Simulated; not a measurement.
# How the interlayer binding energy of 1T (CdI2-type) ZrS2 moves with the method

Reference value: 17.0 meV/Å² (published RPA@PBE value, bulk, per in-plane cell area per layer; no zero-point energy; arXiv:1612.03524).

Question: What do LDA, PBE, PBEsol, PBE-D3(BJ), PBE-D4, rVV10, r²SCAN, r²SCAN-D4, r²SCAN+rVV10, HSE06-D3(BJ), PBE0-D3(BJ), PBE0-D4 give, and how far is each from the reference?

Answer: 
```json
[
 {"level (code)": "LDA", "value (meV/Å²)": "13.3", "cell (Å³/atom)": "21.09", "difference (%)": "-22"},
 {"level (code)": "PBE", "value (meV/Å²)": "0.7", "cell (Å³/atom)": "26.53", "difference (%)": "-96"},
 {"level (code)": "PBEsol", "value (meV/Å²)": "3.7", "cell (Å³/atom)": "22.36", "difference (%)": "-78"},
 {"level (code)": "PBE-D3(BJ)", "value (meV/Å²)": "25.7", "cell (Å³/atom)": "21.81", "difference (%)": "+51"},
 {"level (code)": "PBE-D4", "value (meV/Å²)": "17.6", "cell (Å³/atom)": "22.36", "difference (%)": "+3.5"},
 {"level (code)": "rVV10", "value (meV/Å²)": "22.9", "cell (Å³/atom)": "23.08", "difference (%)": "+35"},
 {"level (code)": "r²SCAN", "value (meV/Å²)": "4.5", "cell (Å³/atom)": "23.98", "difference (%)": "-74"},
 {"level (code)": "r²SCAN-D4", "value (meV/Å²)": "13.6", "cell (Å³/atom)": "23.20", "difference (%)": "-20"},
 {"level (code)": "r²SCAN+rVV10", "value (meV/Å²)": "17.9", "cell (Å³/atom)": "22.84", "difference (%)": "+5.3"},
 {"level (code)": "HSE06-D3(BJ)", "value (meV/Å²)": "36.8", "cell (Å³/atom)": "21.37", "difference (%)": "+116"},
 {"level (code)": "PBE0-D3(BJ)", "value (meV/Å²)": "29.4", "cell (Å³/atom)": "21.81", "difference (%)": "+73"},
 {"level (code)": "PBE0-D4", "value (meV/Å²)": "18.1", "cell (Å³/atom)": "22.33", "difference (%)": "+6.5"}
]
```

Once the reference is moved by up to 10.0 % (a margin picked here for doubts on the reference and the settings) and values within 3.3 % count as equal, the nearest can be PBE-D4 (+3.5 %), r²SCAN+rVV10 (+5.3 %), PBE0-D4 (+6.5 %), r²SCAN-D4 (-20 %) or LDA (-22 %). By the same margin the farthest can be HSE06-D3(BJ) (+116 %) or PBE (-96 %).

The reference is itself a calculation, with limits of its own.  LDA: LDA has no dispersion term either, though it tends to give short spacings of layers, chains or molecules. PBE, PBEsol, r²SCAN: the cell comes from a level without a dispersion term, which matters for the spacing of layers, chains or molecules. Values are at the level's own equilibrium cell; PBE0-D3(BJ) at the PBE-D3(BJ) cell. The program's density-functional and Hartree–Fock values are scalar-relativistic unless marked +SOC, with PAW data made under PBE.

Differences are worked out from the printed values.

The program is a code for electronic structure.
